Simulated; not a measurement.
# AlS (doublet): correlated methods under varied settings at distance Al1–S2 = 3.740 Å

What do other methods and options give for AlS (doublet) at this geometry, and how long do they take?

The runs use an electronic-structure code, Gaussian basis; the settings change from run to run.

28 further runs of the same task are left out: 2 for a known fault of the program, 25 that didn't finish, 1 set aside as unsound or not needed.

## Step 1: The geometry

The geometry derives from a PBE0/def2-TZVP stationary point (not a proven minimum). One bond is set to the value named and the two fragments are kept rigid.

2 atoms, charge 0, spin multiplicity 2.

Atoms are counted from 1 here; the program's logs count them from 0.

No contacts short enough for the rule that draws bonds.

## Step 2: MRCISD+Q(5,4)/6-31G

The input, in.yaml:

```yaml
crystal:
  periodic: [false, false, false]
  atoms:
    - {symbol: Al, position_ang: [0.000000, 0.000000, 0.000000]}
    - {symbol: S, position_ang: [0.000000, 0.000000, 3.740000]}
basis:
  gaussian: {orbitals: 6-31G}
magnetization: {spin_polarized: false, initial_magnetization: 1}
correlation: {method: fic_mrcisd_q, electrons: outside_noble_gas, active_space: {window: {electrons: 5, orbitals: 4}, states: [{multiplicity: 2, weights: [0.5, 1, 0.5, 1]}, {multiplicity: 4, weights: [1]}], root: 3}}
```

Launch:

```bash
> dft run in.yaml --threads 1 --pin off --events-out ev --progress --plain --max-ram 2393MiB
```

What it wrote:

```text
Functional definition: HF
  name "HF"
  cite "Fock, Z. Phys. 61, 126 (1930) doi:10.1007/BF01340294"
  parent pbe
  exchange = exact_x
  correlation = 0
487 factors; integrals over basis functions are off by at most 6.7e-8 eV
mean field evaluation 1: about -17394.1156 eV, gradient 1.6e1 eV
mean field evaluation 2: about -17394.1158 eV, gradient 1.6e1 eV
mean field evaluation 4: about -17396.0179 eV, gradient 3.8e0 eV
mean field evaluation 8: about -17396.1606 eV, gradient 2.1e-1 eV
mean field evaluation 16: about -17396.2167 eV, gradient 5.5e-1 eV
mean field evaluation 32: about -17395.3839 eV, gradient 7.4e0 eV
mean field evaluation 64: about -17394.7394 eV, gradient 1.8e-6 eV
mean field evaluation 96: about -17396.7937 eV, gradient 1.6e-6 eV
mean field evaluation 128: about -17396.1570 eV, gradient 6.5e-1 eV
mean field evaluation 160: about -17395.7155 eV, gradient 2.6e0 eV
mean field evaluation 192: about -17394.6916 eV, gradient 4.1e-6 eV
mean field -17396.79371569 eV, -639.3203770813 hartree, gradient 2.2e-6 eV, S^2 0.750000; 16 other end points of the search recorded, 0 dependent functions left out
[... 1 line left out ...]
state -17397.42268625 eV, -639.3434913231 hartree
state -17397.42236652 eV, -639.3434795732 hartree
state -17396.43153672 eV, -639.3070672495 hartree
state -17395.94748951 eV, -639.2892788428 hartree
contracted CI cycle   1: correlation 0.00000000 eV, 0.0000000000 hartree, residual 7.13e0 eV
contracted CI cycle   2: correlation -1.55278317 eV, -0.0570637291 hartree, residual 1.64e0 eV
contracted CI cycle   3: correlation -1.65619520 eV, -0.0608640509 hartree, residual 4.05e-1 eV
contracted CI cycle   4: correlation -1.66293962 eV, -0.0611119040 hartree, residual 1.35e-1 eV
contracted CI cycle   5: correlation -1.66429246 eV, -0.0611616198 hartree, residual 9.16e-2 eV
contracted CI cycle   6: correlation -1.66481115 eV, -0.0611806813 hartree, residual 5.14e-2 eV
contracted CI cycle   7: correlation -1.66492166 eV, -0.0611847423 hartree, residual 1.17e-2 eV
contracted CI cycle   8: correlation -1.66492687 eV, -0.0611849340 hartree, residual 3.10e-3 eV
contracted CI cycle   9: correlation -1.66492726 eV, -0.0611849482 hartree, residual 1.30e-3 eV
contracted CI cycle  10: correlation -1.66492732 eV, -0.0611849506 hartree, residual 4.60e-4 eV
state -17397.42268625 eV, -639.3434913231 hartree; corrected -17399.22379389 eV, -639.4096808081 hartree
contracted CI cycle   1: correlation 0.00000000 eV, 0.0000000000 hartree, residual 7.13e0 eV
contracted CI cycle   2: correlation -1.55294665 eV, -0.0570697369 hartree, residual 1.64e0 eV
contracted CI cycle   3: correlation -1.65635479 eV, -0.0608699158 hartree, residual 4.05e-1 eV
contracted CI cycle   4: correlation -1.66307781 eV, -0.0611169824 hartree, residual 1.34e-1 eV
contracted CI cycle   5: correlation -1.66441513 eV, -0.0611661280 hartree, residual 9.11e-2 eV
contracted CI cycle   6: correlation -1.66492923 eV, -0.0611850208 hartree, residual 5.13e-2 eV
contracted CI cycle   7: correlation -1.66503945 eV, -0.0611890710 hartree, residual 1.17e-2 eV
contracted CI cycle   8: correlation -1.66504467 eV, -0.0611892632 hartree, residual 3.09e-3 eV
contracted CI cycle   9: correlation -1.66504506 eV, -0.0611892774 hartree, residual 1.28e-3 eV
contracted CI cycle  10: correlation -1.66504513 eV, -0.0611892797 hartree, residual 4.35e-4 eV
state -17397.42236652 eV, -639.3434795732 hartree; corrected -17399.22344879 eV, -639.4096681257 hartree
contracted CI cycle   1: correlation 0.00000000 eV, 0.0000000000 hartree, residual 6.75e0 eV
contracted CI cycle   2: correlation -1.44851034 eV, -0.0532317730 hartree, residual 1.33e0 eV
contracted CI cycle   3: correlation -1.51477360 eV, -0.0556669029 hartree, residual 2.73e-1 eV
contracted CI cycle   4: correlation -1.51762606 eV, -0.0557717290 hartree, residual 8.63e-2 eV
contracted CI cycle   5: correlation -1.51795408 eV, -0.0557837834 hartree, residual 3.64e-2 eV
contracted CI cycle   6: correlation -1.51807317 eV, -0.0557881601 hartree, residual 3.01e-2 eV
[... 175 lines left out ...]
contracted CI cycle  96: correlation -1.73104189 eV, -0.0636146163 hartree, residual 5.47e-4 eV
contracted CI cycle  97: correlation -1.73104192 eV, -0.0636146171 hartree, residual 3.47e-4 eV
contracted CI cycle  98: correlation -1.73104193 eV, -0.0636146175 hartree, residual 3.24e-4 eV
contracted CI cycle  99: correlation -1.73104194 eV, -0.0636146179 hartree, residual 3.91e-4 eV
contracted CI cycle 100: correlation -1.73104196 eV, -0.0636146187 hartree, residual 6.25e-4 eV
contracted CI cycle 101: correlation -1.73104207 eV, -0.0636146227 hartree, residual 1.99e-3 eV
contracted CI cycle 102: correlation -1.73104176 eV, -0.0636146115 hartree, residual 1.81e-3 eV
contracted CI cycle 103: correlation -1.73104186 eV, -0.0636146151 hartree, residual 5.52e-4 eV
contracted CI cycle 104: correlation -1.73104188 eV, -0.0636146157 hartree, residual 2.95e-4 eV
contracted CI cycle 105: correlation -1.73104188 eV, -0.0636146158 hartree, residual 1.79e-4 eV
contracted CI cycle 106: correlation -1.73104188 eV, -0.0636146159 hartree, residual 1.24e-4 eV
contracted CI cycle 107: correlation -1.73104189 eV, -0.0636146160 hartree, residual 1.21e-4 eV
contracted CI cycle 108: correlation -1.73104189 eV, -0.0636146160 hartree, residual 1.47e-4 eV
contracted CI cycle 109: correlation -1.73104189 eV, -0.0636146162 hartree, residual 3.12e-4 eV
contracted CI cycle 110: correlation -1.73104153 eV, -0.0636146030 hartree, residual 1.13e-2 eV
contracted CI cycle 111: correlation -1.73104187 eV, -0.0636146155 hartree, residual 2.71e-4 eV
contracted CI cycle 112: correlation -1.73104188 eV, -0.0636146157 hartree, residual 1.42e-4 eV
contracted CI cycle 113: correlation -1.73104188 eV, -0.0636146157 hartree, residual 8.29e-5 eV
contracted CI cycle 114: correlation -1.73104188 eV, -0.0636146157 hartree, residual 5.20e-5 eV
contracted CI cycle 115: correlation -1.73104188 eV, -0.0636146157 hartree, residual 4.11e-5 eV
contracted CI cycle 116: correlation -1.73104188 eV, -0.0636146157 hartree, residual 4.79e-5 eV
contracted CI cycle 117: correlation -1.73104188 eV, -0.0636146158 hartree, residual 7.51e-5 eV
contracted CI cycle 118: correlation -1.73104188 eV, -0.0636146158 hartree, residual 1.83e-4 eV
contracted CI cycle 119: correlation -1.73104188 eV, -0.0636146156 hartree, residual 3.28e-4 eV
contracted CI cycle 120: correlation -1.73104188 eV, -0.0636146157 hartree, residual 7.42e-5 eV
contracted CI cycle 121: correlation -1.73104188 eV, -0.0636146157 hartree, residual 3.99e-5 eV
contracted CI cycle 122: correlation -1.73104188 eV, -0.0636146157 hartree, residual 2.80e-5 eV
contracted CI cycle 123: correlation -1.73104188 eV, -0.0636146157 hartree, residual 1.74e-5 eV
state -17395.19892947 eV, -639.2617697687 hartree; corrected -17397.72479172 eV, -639.3545934944 hartree
state -17396.63984380 eV, -639.3147223936 hartree
contracted CI cycle   1: correlation 0.00000000 eV, 0.0000000000 hartree, residual 7.26e0 eV
contracted CI cycle   2: correlation -1.46314436 eV, -0.0537695635 hartree, residual 2.05e0 eV
contracted CI cycle   3: correlation -1.64215586 eV, -0.0603481149 hartree, residual 7.27e-1 eV
contracted CI cycle   4: correlation -1.65984265 eV, -0.0609980925 hartree, residual 2.53e-1 eV
contracted CI cycle   5: correlation -1.66222638 eV, -0.0610856929 hartree, residual 7.74e-2 eV
contracted CI cycle   6: correlation -1.66244522 eV, -0.0610937348 hartree, residual 3.44e-2 eV
contracted CI cycle   7: correlation -1.66252843 eV, -0.0610967927 hartree, residual 2.81e-2 eV
contracted CI cycle   8: correlation -1.66259998 eV, -0.0610994221 hartree, residual 2.35e-2 eV
contracted CI cycle   9: correlation -1.66261869 eV, -0.0611001097 hartree, residual 7.85e-3 eV
contracted CI cycle  10: correlation -1.66262067 eV, -0.0611001827 hartree, residual 2.52e-3 eV
contracted CI cycle  11: correlation -1.66262089 eV, -0.0611001909 hartree, residual 1.05e-3 eV
state -17396.63984380 eV, -639.3147223936 hartree; corrected -17398.42409189 eV, -639.3802923014 hartree
state -17396.79645916 eV, -639.3204779021 hartree; corrected -17398.83613761 eV, -639.3954347024 hartree
state -17396.09753967 eV, -639.2947930843 hartree; corrected -17399.90894706 eV, -639.4348597225 hartree
state -17395.84563725 eV, -639.2855358414 hartree; corrected -17399.31207703 eV, -639.4129251537 hartree
state -17395.19892947 eV, -639.2617697687 hartree; corrected -17397.72479172 eV, -639.3545934944 hartree
state -17396.63984380 eV, -639.3147223936 hartree; corrected -17398.42409189 eV, -639.3802923014 hartree
the orbitals are reached from a further start. From the first start the search ends at -17396.72631059 eV, -639.3178999894 hartree
WARN: the results are in doubt because another end's mean lies 0.662 eV lower, and its corrected mean 0.206 eV higher
Total energy: -17397.72479172 eV, -639.3545934944 hartree
In doubt: another end's mean lies 0.662 eV lower, and its corrected mean 0.206 eV higher
```

Wall time 5.5 s (1 thread of INTEL XEON PLATINUM 8581C at 2.10GHz, shared host).

From the report: 6 determinants; active occupations (of the averaged states) 1.99, 1.24, 1.13, 0.65. Mind the lines of doubt at the end of the log.

## Step 3: BCCD(T) on ROHF/def2-SVPD

The input, in.yaml:

```yaml
crystal:
  periodic: [false, false, false]
  atoms:
    - {symbol: Al, position_ang: [0.000000, 0.000000, 0.000000]}
    - {symbol: S, position_ang: [0.000000, 0.000000, 3.740000]}
basis:
  gaussian: {orbitals: def2-SVPD, point_charges: [{charge: -0.50, position_ang: [2.639, 0.909, -0.871]}]}
magnetization: {spin_polarized: false, initial_magnetization: 1}
correlation: {method: bccd_t, electrons: valence}
output: {forces: true}
```

The command is unchanged.

What it wrote, shortened:

```text
Functional definition: HF
  name "HF"
  cite "Fock, Z. Phys. 61, 126 (1930) doi:10.1007/BF01340294"
  parent pbe
[...]
457 factors; integrals over basis functions are off by at most 4.2e-4 eV
[...]
mean field -17393.32945979 eV, -639.1930680252 hartree, gradient 2.0e-6 eV, S^2 0.750000; 19 other end points of the search recorded, 0 dependent functions left out
[...]
determinant -17393.32945979 eV, -639.1930680252 hartree, with singles and doubles -17398.38814255 eV, -639.3789711875 hartree
determinant -17393.31238041 eV, -639.1924403696 hartree, with singles and doubles -17398.36969903 eV, -639.3782934009 hartree
determinant -17392.87008734 eV, -639.1761863991 hartree, with singles and doubles -17397.87917132 eV, -639.3602668399 hartree
determinant -17390.52151913 eV, -639.0898781093 hartree, with singles and doubles -17395.60944498 eV, -639.2768559355 hartree
[...]
determinant -17392.87008734 eV, -639.1761863991 hartree, with singles and doubles -17397.88069091 eV, -639.3603226840 hartree
10 core orbitals not correlated: weight in the atoms' cores, before any rotation towards them, 1.000 or more for the frozen orbitals, at most 0.000 for the correlated occupied ones
reference -17393.32945979 eV, -639.1930680252 hartree; 5, 4 occupied and 36, 37 virtual orbitals, 457 factors
second order -4.17776060 eV of doubles, -0.07257894 eV of singles
cycle   1  -5.05146888 eV  change    9.7e-3 eV  update   2.2e-2
[...]
cycle   6  -5.05314445 eV  change  -3.9e-10 eV  update   6.8e-9
perturbative correction -0.19596095 eV, -0.0072014322 hartree
[...]
Total energy: -17398.57856520 eV, -639.3859690908 hartree
Atom 0 at     0.000000     0.000000     0.000000 Å, force     0.595391     0.205082     1.102230 eV/Å
Atom 1 at     0.000000     0.000000     3.740000 Å, force    -0.034355    -0.011833    -1.238712 eV/Å
Dipole moment:     0.246325     0.084846    -2.232106 e Å
```

Run time: 17 s. Hardware: 1 thread of INTEL XEON PLATINUM 8581C at 2.10GHz, shared host.

From the report: correlation -5.2491 eV; largest double amplitude 0.11.

(Continued in part 2 of 2.)

Hardware for the timed runs behind this: one thread of Intel Xeon Platinum 8581C. The machines were shared, and the program was a development build.
